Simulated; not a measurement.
# The chlorine atom (doublet): wave-function methods side by side, aug-cc-pVTZ

How much of the correlation energy of the chlorine atom (doublet) does each wave-function method recover here?

The runs use an electronic-structure code, Gaussian basis; aug-cc-pVTZ, core rule «outside noble gas», up to 5 orbitals frozen.

To be run: UHF; CCSD(T) on ROHF; CCSD(T) on UHF; BCCD(T) on ROHF; CISD; CCSDT(Q) on ROHF; CCSDT(Q) on UHF; CASSCF and MRCISD+Q, 7 electrons in 4 orbitals; CASSCF and MRCISD+Q(relaxed), 7 electrons in 4 orbitals; CASSCF and NEVPT4(SD), 7 electrons in 4 orbitals; CASSCF and NEVPT2, 7 electrons in 4 orbitals.

## (1) The atom

A free atom, in its lowest state of this spin that the program finds.

1 atom, charge 0, spin multiplicity 2.

In the tables R marks a restricted open-shell determinant and U an unrestricted one; 'valence' is the active space of 7 electrons in 4 orbitals; energies count from the table's Hartree-Fock row.

## (2) UHF

in.yaml reads:

```yaml
crystal:
  periodic: [false, false, false]
  atoms:
    - {symbol: Cl, position_ang: [0.000000, 0.000000, 0.000000]}
basis:
  gaussian: {orbitals: aug-cc-pVTZ}
magnetization: {spin_polarized: true, initial_magnetization: 1}
hamiltonian: {xc: hf}
output: {orbitals: {seedname: orbitals}}
```

Run with:

```sh
$ dft run in.yaml --threads 1 --pin off --events-out ev --progress --plain --max-ram 2393MiB
```

The log of the run:

```text
Functional definition: HF
  name "HF"
  cite "Fock, Z. Phys. 61, 126 (1930) doi:10.1007/BF01340294"
  parent pbe
  exchange = exact_x
  correlation = 0
429 factors; their error is unknown
mean field evaluation 1: about -12502.9103 eV, gradient 5.7e0 eV
mean field evaluation 2: about -12503.1051 eV, gradient 2.0e0 eV
mean field evaluation 4: about -12503.1380 eV, gradient 1.4e-1 eV
mean field evaluation 8: about -12503.2496 eV, gradient 9.2e-5 eV
mean field evaluation 16: about -12503.2497 eV, gradient 1.3e-1 eV
mean field evaluation 32: about -12503.2496 eV, gradient 3.7e-2 eV
mean field -12503.24957243 eV, -459.4859467798 hartree, gradient 2.4e-5 eV, S^2 0.760140; 3 other end points of the search recorded, 0 dependent functions left out
reference -12503.24957243 eV, -459.4859467798 hartree; 9, 8 occupied and 41, 42 virtual orbitals, 429 factors
Total energy: -12503.24957243 eV, -459.4859467798 hartree
```

It took 0.27 s on 1 thread of Arm Neoverse V1, shared host.

From the report: ⟨S²⟩ of the determinant 0.760 (pure doublet: 0.75).

## (3) CCSD(T) on ROHF

in.yaml reads:

```yaml
crystal:
  periodic: [false, false, false]
  atoms:
    - {symbol: Cl, position_ang: [0.000000, 0.000000, 0.000000]}
basis:
  gaussian: {orbitals: aug-cc-pVTZ}
magnetization: {spin_polarized: false, initial_magnetization: 1}
correlation: {method: ccsd_t, electrons: outside_noble_gas}
```

Launched as before.

The log of the run:

```text
Functional definition: HF
  name "HF"
  cite "Fock, Z. Phys. 61, 126 (1930) doi:10.1007/BF01340294"
  parent pbe
  exchange = exact_x
  correlation = 0
281 factors; integrals over basis functions are off by at most 1.5e-4 eV
mean field evaluation 1: about -12503.0080 eV, gradient 4.7e0 eV
mean field evaluation 2: about -12503.0080 eV, gradient 4.7e0 eV
mean field evaluation 4: about -12503.0925 eV, gradient 2.3e-1 eV
mean field evaluation 8: about -12503.0932 eV, gradient 3.0e-7 eV
mean field evaluation 16: about -12503.0930 eV, gradient 2.2e-1 eV
mean field evaluation 32: about -12503.0932 eV, gradient 3.0e-7 eV
mean field evaluation 64: about -12503.0078 eV, gradient 4.8e0 eV
mean field -12503.09315498 eV, -459.4801985446 hartree, gradient 2.8e-6 eV, S^2 0.750000; 4 other end points of the search recorded, 0 dependent functions left out
mean field evaluation 96: about -12503.2502 eV, gradient 7.8e-5 eV
5 core orbitals not correlated: weight in the atoms' cores, before any rotation towards them, 1.000 or more for the frozen orbitals, at most 0.000 for the correlated occupied ones
reference -12503.09315498 eV, -459.4801985446 hartree; 4, 3 occupied and 41, 42 virtual orbitals, 281 factors
second order -4.47718932 eV of doubles, -0.09919506 eV of singles
cycle   1  -5.03699492 eV  change   -4.6e-1 eV  update   3.6e-2
cycle   2  -5.15615857 eV  change   -1.2e-1 eV  update   1.1e-2
cycle   3  -5.16118905 eV  change   -5.0e-3 eV  update   2.4e-3
cycle   4  -5.16109957 eV  change    8.9e-5 eV  update   5.9e-4
cycle   5  -5.16096335 eV  change    1.4e-4 eV  update   2.1e-4
cycle   6  -5.16098653 eV  change   -2.3e-5 eV  update   7.4e-5
cycle   7  -5.16100217 eV  change   -1.6e-5 eV  update   1.9e-5
cycle   8  -5.16099804 eV  change    4.1e-6 eV  update   5.0e-6
perturbative correction -0.17256623 eV, -0.0063416920 hartree
Total energy: -12508.42671925 eV, -459.6762034162 hartree
```

Wall time 1.1 s (1 thread of Arm Neoverse V1, shared host).

From the report: correlation -5.3336 eV; T1 0.014; largest double amplitude 0.04.

## (4) CCSD(T) on UHF

in.yaml reads:

```yaml
crystal:
  periodic: [false, false, false]
  atoms:
    - {symbol: Cl, position_ang: [0.000000, 0.000000, 0.000000]}
basis:
  gaussian: {orbitals: aug-cc-pVTZ}
magnetization: {spin_polarized: true, initial_magnetization: 1}
correlation: {method: ccsd_t, electrons: outside_noble_gas}
```

Same command.

The log of the run:

```text
Functional definition: HF
  name "HF"
  cite "Fock, Z. Phys. 61, 126 (1930) doi:10.1007/BF01340294"
  parent pbe
  exchange = exact_x
  correlation = 0
281 factors; integrals over basis functions are off by at most 1.5e-4 eV
mean field evaluation 1: about -12503.0204 eV, gradient 5.7e0 eV
mean field evaluation 2: about -12503.0224 eV, gradient 5.7e0 eV
mean field evaluation 4: about -12503.2453 eV, gradient 5.4e-1 eV
mean field evaluation 8: about -12503.2502 eV, gradient 4.2e-3 eV
mean field evaluation 16: about -12503.2471 eV, gradient 6.2e-1 eV
mean field evaluation 32: about -12503.2502 eV, gradient 5.0e-3 eV
mean field evaluation 64: about -12503.2502 eV, gradient 5.7e-3 eV
mean field -12503.25017674 eV, -459.4859689879 hartree, gradient 3.0e-6 eV, S^2 0.760140; 4 other end points of the search recorded, 0 dependent functions left out
5 core orbitals not correlated: weight in the atoms' cores, before any rotation towards them, 1.000 or more for the frozen orbitals, at most 0.000 for the correlated occupied ones
reference -12503.25017674 eV, -459.4859689879 hartree; 4, 3 occupied and 41, 42 virtual orbitals, 281 factors
second order -4.39089193 eV of doubles, -0.00000000 eV of singles
cycle   1  -4.86898426 eV  change   -4.8e-1 eV  update   3.9e-2
cycle   2  -5.00250398 eV  change   -1.3e-1 eV  update   1.3e-2
cycle   3  -5.00944358 eV  change   -6.9e-3 eV  update   2.9e-3
cycle   4  -5.00924577 eV  change    2.0e-4 eV  update   6.3e-4
cycle   5  -5.00909141 eV  change    1.5e-4 eV  update   2.1e-4
cycle   6  -5.00912127 eV  change   -3.0e-5 eV  update   6.9e-5
cycle   7  -5.00913420 eV  change   -1.3e-5 eV  update   2.0e-5
cycle   8  -5.00912963 eV  change    4.6e-6 eV  update   6.0e-6
perturbative correction -0.16774097 eV, -0.0061643671 hartree
Total energy: -12508.42704734 eV, -459.6762154734 hartree
```

It took 0.99 s on 1 thread of Arm Neoverse V1, shared host.

From the report: ⟨S²⟩ of the determinant 0.760 (pure doublet: 0.75); correlation -5.1769 eV; T1 0.007; largest double amplitude 0.04.

## (5) BCCD(T) on ROHF

in.yaml reads:

```yaml
crystal:
  periodic: [false, false, false]
  atoms:
    - {symbol: Cl, position_ang: [0.000000, 0.000000, 0.000000]}
basis:
  gaussian: {orbitals: aug-cc-pVTZ}
magnetization: {spin_polarized: false, initial_magnetization: 1}
correlation: {method: bccd_t, electrons: outside_noble_gas}
```

Launched as before.

The log of the run:

```text
Functional definition: HF
  name "HF"
  cite "Fock, Z. Phys. 61, 126 (1930) doi:10.1007/BF01340294"
  parent pbe
  exchange = exact_x
  correlation = 0
281 factors; integrals over basis functions are off by at most 1.5e-4 eV
mean field evaluation 1: about -12503.0080 eV, gradient 4.7e0 eV
mean field evaluation 2: about -12503.0080 eV, gradient 4.7e0 eV
mean field evaluation 4: about -12503.0925 eV, gradient 2.3e-1 eV
mean field evaluation 8: about -12503.0932 eV, gradient 3.0e-7 eV
mean field evaluation 16: about -12503.0930 eV, gradient 2.2e-1 eV
mean field evaluation 32: about -12503.0932 eV, gradient 3.0e-7 eV
mean field evaluation 64: about -12503.0078 eV, gradient 4.8e0 eV
mean field -12503.09315498 eV, -459.4801985446 hartree, gradient 2.8e-6 eV, S^2 0.750000; 4 other end points of the search recorded, 0 dependent functions left out
mean field evaluation 96: about -12503.2502 eV, gradient 7.8e-5 eV
5 core orbitals not correlated: weight in the atoms' cores, before any rotation towards them, 1.000 or more for the frozen orbitals, at most 0.000 for the correlated occupied ones
reference -12503.09315498 eV, -459.4801985446 hartree; 4, 3 occupied and 41, 42 virtual orbitals, 281 factors
second order -4.47718932 eV of doubles, -0.09919506 eV of singles
cycle   1  -5.04382733 eV  change   -4.7e-1 eV  update   3.6e-2
cycle   2  -5.15776543 eV  change   -1.1e-1 eV  update   1.1e-2
cycle   3  -5.16302301 eV  change   -5.3e-3 eV  update   2.4e-3
cycle   4  -5.16299270 eV  change    3.0e-5 eV  update   5.8e-4
cycle   5  -5.16291236 eV  change    8.0e-5 eV  update   1.9e-4
cycle   6  -5.16294520 eV  change   -3.3e-5 eV  update   6.6e-5
cycle   7  -5.16295780 eV  change   -1.3e-5 eV  update   1.9e-5
cycle   8  -5.16295307 eV  change    4.7e-6 eV  update   5.1e-6
perturbative correction -0.17043583 eV, -0.0062634011 hartree
Total energy: -12508.42654388 eV, -459.6761969716 hartree
```

Wall time 1.3 s (1 thread of Arm Neoverse V1, shared host).

From the report: correlation -5.3334 eV; largest double amplitude 0.04.

## (6) CISD

in.yaml: that of step 5 with these lines changed.

```diff
@@ -7,2 +7,2 @@
 magnetization: {spin_polarized: false, initial_magnetization: 1}
-correlation: {method: bccd_t, electrons: outside_noble_gas}
+correlation: {active_space: {ras: {orbitals: [3, 1, 41], electrons: 7, max_holes: 2, max_particles: 2}, fixed_orbitals: true}}
```

Launched as before.

The log of the run:

```text
Functional definition: HF
  name "HF"
  cite "Fock, Z. Phys. 61, 126 (1930) doi:10.1007/BF01340294"
  parent pbe
  exchange = exact_x
  correlation = 0
281 factors; integrals over basis functions are off by at most 1.5e-4 eV
mean field evaluation 1: about -12503.0080 eV, gradient 4.7e0 eV
mean field evaluation 2: about -12503.0080 eV, gradient 4.7e0 eV
mean field evaluation 4: about -12503.0925 eV, gradient 2.3e-1 eV
mean field evaluation 8: about -12503.0932 eV, gradient 3.0e-7 eV
mean field evaluation 16: about -12503.0932 eV, gradient 1.9e-4 eV
mean field evaluation 32: about -12503.0932 eV, gradient 2.0e-3 eV
mean field -12503.09315498 eV, -459.4801985446 hartree, gradient 2.8e-6 eV, S^2 0.750000; 3 other end points of the search recorded, 0 dependent functions left out
reference -12503.09315498 eV, -459.4801985446 hartree; 9, 8 occupied and 41, 42 virtual orbitals, 281 factors
state -12508.06389568 eV, -459.6628698960 hartree
Total energy: -12508.06389568 eV, -459.6628698960 hartree
```

It took 1.7 s on 1 thread of Arm Neoverse V1, shared host.

From the report: 5,363 determinants.

## (7) CCSDT(Q) on ROHF

in.yaml reads:

```yaml
crystal:
  periodic: [false, false, false]
  atoms:
    - {symbol: Cl, position_ang: [0.000000, 0.000000, 0.000000]}
basis:
  gaussian: {orbitals: aug-cc-pVTZ}
magnetization: {spin_polarized: false, initial_magnetization: 1}
correlation: {method: ccsdt_q, electrons: outside_noble_gas}
```

The command is unchanged.

The log of the run:

```text
Functional definition: HF
  name "HF"
  cite "Fock, Z. Phys. 61, 126 (1930) doi:10.1007/BF01340294"
  parent pbe
  exchange = exact_x
  correlation = 0
437 factors; integrals over basis functions are off by at most 3.9e-8 eV
mean field evaluation 1: about -12503.0080 eV, gradient 4.7e0 eV
mean field evaluation 2: about -12503.0080 eV, gradient 4.7e0 eV
mean field evaluation 4: about -12503.0924 eV, gradient 2.3e-1 eV
mean field evaluation 8: about -12503.0932 eV, gradient 3.2e-7 eV
mean field evaluation 16: about -12503.0930 eV, gradient 2.2e-1 eV
mean field evaluation 32: about -12503.0932 eV, gradient 3.0e-7 eV
mean field evaluation 64: about -12503.0078 eV, gradient 4.8e0 eV
mean field -12503.09315501 eV, -459.4801985459 hartree, gradient 2.8e-6 eV, S^2 0.750000; 4 other end points of the search recorded, 0 dependent functions left out
mean field evaluation 96: about -12503.2502 eV, gradient 8.1e-5 eV
5 core orbitals not correlated: weight in the atoms' cores, before any rotation towards them, 1.000 or more for the frozen orbitals, at most 0.000 for the correlated occupied ones
reference -12503.09315501 eV, -459.4801985459 hartree; 4, 3 occupied and 41, 42 virtual orbitals, 437 factors
second order -4.47720432 eV of doubles, -0.09919513 eV of singles
cycle   1  -5.03700302 eV  change   -4.6e-1 eV  update   4.8e-2
cycle   2  -5.34653612 eV  change   -3.1e-1 eV  update   1.8e-2
cycle   3  -5.35430371 eV  change   -7.8e-3 eV  update   5.1e-3
cycle   4  -5.35144478 eV  change    2.9e-3 eV  update   1.9e-3
cycle   5  -5.35205730 eV  change   -6.1e-4 eV  update   7.8e-4
cycle   6  -5.35146069 eV  change    6.0e-4 eV  update   3.3e-4
cycle   7  -5.35164793 eV  change   -1.9e-4 eV  update   1.2e-4
cycle   8  -5.35180341 eV  change   -1.6e-4 eV  update   4.5e-5
cycle   9  -5.35177851 eV  change    2.5e-5 eV  update   1.2e-5
cycle  10  -5.35176159 eV  change    1.7e-5 eV  update   3.8e-6
cycle  11  -5.35176292 eV  change   -1.3e-6 eV  update   1.3e-6
cycle  12  -5.35176547 eV  change   -2.6e-6 eV  update   5.2e-7
cycle  13  -5.35176590 eV  change   -4.3e-7 eV  update   1.4e-7
perturbative correction -0.00535283 eV, -0.0001967128 hartree
Total energy: -12508.45027374 eV, -459.6770690280 hartree
```

It took 23 s on 1 thread of Arm Neoverse V1, shared host; peak memory 0.36 GiB.

From the report: correlation -5.3571 eV; T1 0.014; largest double amplitude 0.04.

## (8) CCSDT(Q) on UHF

in.yaml reads:

```yaml
crystal:
  periodic: [false, false, false]
  atoms:
    - {symbol: Cl, position_ang: [0.000000, 0.000000, 0.000000]}
basis:
  gaussian: {orbitals: aug-cc-pVTZ}
magnetization: {spin_polarized: true, initial_magnetization: 1}
correlation: {method: ccsdt_q, electrons: outside_noble_gas}
```

Launched as before.

The log of the run:

```text
Functional definition: HF
  name "HF"
  cite "Fock, Z. Phys. 61, 126 (1930) doi:10.1007/BF01340294"
  parent pbe
  exchange = exact_x
  correlation = 0
437 factors; integrals over basis functions are off by at most 3.9e-8 eV
mean field evaluation 1: about -12503.0204 eV, gradient 5.7e0 eV
mean field evaluation 2: about -12503.0224 eV, gradient 5.7e0 eV
mean field evaluation 4: about -12503.2454 eV, gradient 5.4e-1 eV
mean field evaluation 8: about -12503.2502 eV, gradient 4.2e-3 eV
mean field evaluation 16: about -12503.2471 eV, gradient 6.2e-1 eV
mean field evaluation 32: about -12503.2502 eV, gradient 5.0e-3 eV
mean field evaluation 64: about -12503.2502 eV, gradient 5.7e-3 eV
mean field -12503.25017696 eV, -459.4859689958 hartree, gradient 3.0e-6 eV, S^2 0.760140; 4 other end points of the search recorded, 0 dependent functions left out
5 core orbitals not correlated: weight in the atoms' cores, before any rotation towards them, 1.000 or more for the frozen orbitals, at most 0.000 for the correlated occupied ones
reference -12503.25017696 eV, -459.4859689958 hartree; 4, 3 occupied and 41, 42 virtual orbitals, 437 factors
second order -4.39090661 eV of doubles, -0.00000000 eV of singles
cycle   1  -4.86899202 eV  change   -4.8e-1 eV  update   4.9e-2
cycle   2  -5.19501007 eV  change   -3.3e-1 eV  update   1.9e-2
cycle   3  -5.20015218 eV  change   -5.1e-3 eV  update   5.5e-3
cycle   4  -5.19536371 eV  change    4.8e-3 eV  update   2.1e-3
cycle   5  -5.19604411 eV  change   -6.8e-4 eV  update   8.0e-4
cycle   6  -5.19556041 eV  change    4.8e-4 eV  update   3.5e-4
cycle   7  -5.19573522 eV  change   -1.7e-4 eV  update   1.3e-4
cycle   8  -5.19589532 eV  change   -1.6e-4 eV  update   5.3e-5
cycle   9  -5.19585952 eV  change    3.6e-5 eV  update   1.5e-5
cycle  10  -5.19584075 eV  change    1.9e-5 eV  update   4.6e-6
cycle  11  -5.19584349 eV  change   -2.7e-6 eV  update   1.5e-6
cycle  12  -5.19584701 eV  change   -3.5e-6 eV  update   6.5e-7
cycle  13  -5.19584766 eV  change   -6.5e-7 eV  update   1.7e-7
perturbative correction -0.00512574 eV, -0.0001883675 hartree
Total energy: -12508.45115036 eV, -459.6771012431 hartree
```

It took 20 s on 1 thread of Arm Neoverse V1, shared host; peak memory 0.3 GiB.

From the report: ⟨S²⟩ of the determinant 0.760 (pure doublet: 0.75); correlation -5.2010 eV; T1 0.007; largest double amplitude 0.04.

## (9) CASSCF and MRCISD+Q, 7 electrons in 4 orbitals

in.yaml reads:

```yaml
crystal:
  periodic: [false, false, false]
  atoms:
    - {symbol: Cl, position_ang: [0.000000, 0.000000, 0.000000]}
basis:
  gaussian: {orbitals: aug-cc-pVTZ}
magnetization: {spin_polarized: false, initial_magnetization: 1}
correlation: {method: fic_mrcisd_q, electrons: outside_noble_gas, active_space: {window: {electrons: 7, orbitals: 4}, shells: [{species: Cl, l: s, shell: 3}, {species: Cl, l: p, shell: 3}]}}
```

The command is unchanged.

The log of the run:

```text
Functional definition: HF
  name "HF"
  cite "Fock, Z. Phys. 61, 126 (1930) doi:10.1007/BF01340294"
  parent pbe
  exchange = exact_x
  correlation = 0
437 factors; integrals over basis functions are off by at most 3.9e-8 eV
mean field evaluation 1: about -12503.0080 eV, gradient 4.7e0 eV
mean field evaluation 2: about -12503.0080 eV, gradient 4.7e0 eV
mean field evaluation 4: about -12503.0924 eV, gradient 2.3e-1 eV
mean field evaluation 8: about -12503.0932 eV, gradient 3.2e-7 eV
mean field evaluation 16: about -12503.0932 eV, gradient 1.9e-4 eV
mean field evaluation 32: about -12503.0932 eV, gradient 2.0e-3 eV
mean field -12503.09315501 eV, -459.4801985459 hartree, gradient 2.8e-6 eV, S^2 0.750000; 3 other end points of the search recorded, 0 dependent functions left out
reference -12503.09315501 eV, -459.4801985459 hartree; 9, 8 occupied and 41, 42 virtual orbitals, 437 factors
state -12503.09315501 eV, -459.4801985459 hartree
contracted CI cycle   1: correlation 0.00000000 eV, 0.0000000000 hartree, residual 2.06e1 eV
contracted CI cycle   2: correlation -4.82458551 eV, -0.1773002472 hartree, residual 3.00e0 eV
contracted CI cycle   3: correlation -4.94711341 eV, -0.1818030646 hartree, residual 6.23e-1 eV
contracted CI cycle   4: correlation -4.95299649 eV, -0.1820192636 hartree, residual 1.37e-1 eV
contracted CI cycle   5: correlation -4.95325131 eV, -0.1820286283 hartree, residual 2.50e-2 eV
contracted CI cycle   6: correlation -4.95326017 eV, -0.1820289539 hartree, residual 5.16e-3 eV
contracted CI cycle   7: correlation -4.95326056 eV, -0.1820289680 hartree, residual 1.15e-3 eV
contracted CI cycle   8: correlation -4.95326057 eV, -0.1820289686 hartree, residual 2.27e-4 eV
state -12503.09315501 eV, -459.4801985459 hartree; corrected -12508.39682887 eV, -459.6751049649 hartree
Total energy: -12508.39682887 eV, -459.6751049649 hartree
Checks for a lower state left out: starts, orbital_swaps
```

Run time: 0.72 s. Hardware: 1 thread of Arm Neoverse V1, shared host.

From the report: 1 determinant; active occupations 2.00, 2.00, 2.00, 1.00.

## (10) CASSCF and MRCISD+Q(relaxed), 7 electrons in 4 orbitals

in.yaml reads:

```yaml
crystal:
  periodic: [false, false, false]
  atoms:
    - {symbol: Cl, position_ang: [0.000000, 0.000000, 0.000000]}
basis:
  gaussian: {orbitals: aug-cc-pVTZ}
magnetization: {spin_polarized: false, initial_magnetization: 1}
correlation: {method: fic_mrcisd_q_relaxed, electrons: outside_noble_gas, active_space: {window: {electrons: 7, orbitals: 4}, shells: [{species: Cl, l: s, shell: 3}, {species: Cl, l: p, shell: 3}]}}
```

Same command.

The log of the run:

```text
Functional definition: HF
  name "HF"
  cite "Fock, Z. Phys. 61, 126 (1930) doi:10.1007/BF01340294"
  parent pbe
  exchange = exact_x
  correlation = 0
437 factors; integrals over basis functions are off by at most 3.9e-8 eV
mean field evaluation 1: about -12503.0080 eV, gradient 4.7e0 eV
mean field evaluation 2: about -12503.0080 eV, gradient 4.7e0 eV
mean field evaluation 4: about -12503.0924 eV, gradient 2.3e-1 eV
mean field evaluation 8: about -12503.0932 eV, gradient 3.2e-7 eV
mean field evaluation 16: about -12503.0932 eV, gradient 1.9e-4 eV
mean field evaluation 32: about -12503.0932 eV, gradient 2.0e-3 eV
mean field -12503.09315501 eV, -459.4801985459 hartree, gradient 2.8e-6 eV, S^2 0.750000; 3 other end points of the search recorded, 0 dependent functions left out
reference -12503.09315501 eV, -459.4801985459 hartree; 9, 8 occupied and 41, 42 virtual orbitals, 437 factors
state -12503.09315501 eV, -459.4801985459 hartree
contracted CI cycle   1: correlation 0.00000000 eV, 0.0000000000 hartree, residual 2.06e1 eV
contracted CI cycle   2: correlation -4.82458551 eV, -0.1773002472 hartree, residual 3.00e0 eV
contracted CI cycle   3: correlation -4.94711341 eV, -0.1818030646 hartree, residual 6.23e-1 eV
contracted CI cycle   4: correlation -4.95299649 eV, -0.1820192636 hartree, residual 1.37e-1 eV
contracted CI cycle   5: correlation -4.95325131 eV, -0.1820286283 hartree, residual 2.50e-2 eV
contracted CI cycle   6: correlation -4.95326017 eV, -0.1820289539 hartree, residual 5.16e-3 eV
contracted CI cycle   7: correlation -4.95326056 eV, -0.1820289680 hartree, residual 1.15e-3 eV
contracted CI cycle   8: correlation -4.95326057 eV, -0.1820289686 hartree, residual 2.27e-4 eV
state -12503.09315501 eV, -459.4801985459 hartree; corrected -12508.39682887 eV, -459.6751049649 hartree
Total energy: -12508.39682887 eV, -459.6751049649 hartree
Checks for a lower state left out: starts, orbital_swaps
```

Run time: 0.75 s. Hardware: 1 thread of Arm Neoverse V1, shared host.

From the report: 1 determinant; active occupations 2.00, 2.00, 2.00, 1.00.

(Part 1 of 2 ends here.)
